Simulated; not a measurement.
Question: PbO2 (rutile, P4_2/mnm) is relaxed with LDA (plane waves, PAW). What lattice parameters of the conventional cell result?

Answer: a = 4.936 Å, c = 3.391 Å.

Question: Give the free coordinates with the occupied sites.

Answer: In one choice of origin and axes:

| atom | site | symmetry | x | y | z |
|---|---|---|---|---|---|
| Pb | 2a | m.mm | 0.0000 | 0.0000 | 0.0000 |
| O | 4f | m.2m | 0.3074 | 0.3074 | 0.0000 |

Question: Is it a metal or does it have a gap at this level?

Answer: No gap at this level.

Measured, for comparison: a (Å) 4.958 [room temperature; as given in Zenji Hiroi, Progress in Solid State Chemistry (2015), arXiv:1503.02262] against 4.936; c (Å) 3.388 [room temperature; as given in Zenji Hiroi, Progress in Solid State Chemistry (2015), arXiv:1503.02262] against 3.391. The calculation is for a static lattice.

The LDA relaxation kept the symmetry of its start; of distortions, only those at the zone centre were tested, and some modes there are weakly imaginary. A small band overlap can be real or an error of a semilocal functional. Scalar-relativistic: spin–orbit coupling is off unless named, which matters more the heavier the elements.

Potentials: the later of the program's two PAW sets.
